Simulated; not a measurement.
BeTe (zinc blende): measured values beside static-lattice DFT from the program (plane waves, PAW), each functional on its own relaxed cell.

Basis and source of the measured values:
- a, V: temperature not stated; as given in Fabio Bernardini, Maria Peressi, Vincenzo Fiorentini, Physical review. B, Condensed matter (2000), arXiv:cond-mat/0007180
- B₀: room temperature; as given in arXiv:2303.01780
- gap: temperature not stated; as given in arXiv:1807.05623

```tsv
quantity	measured	LDA	PBE	r²SCAN
a (Å)	5.626	5.554	5.664	[?]
V (Å³/atom)	22.26	21.42	22.71	[?]
B₀ (GPa)	67.0	63.7	56.4	[?]
gap (eV)	2.80	1.79	2.03	[?]
```

Problem. Some entries are withheld; supply them.

Solution. 
- a (Å), r²SCAN: 5.657
- V (Å³/atom), r²SCAN: 22.63
- B₀ (GPa), r²SCAN: 59.3
- gap (eV), r²SCAN: 2.38

Where the basis is not the static lattice, differences also hold thermal and zero-point effects, which the calculations leave out.

All cells were relaxed under the symmetry of their starts (and spin orders); stability against distortions was not tested throughout. Spin–orbit coupling is left out wherever it is not named.

Potentials: the later of the program's two PAW sets.

The program is a plane-wave DFT code.
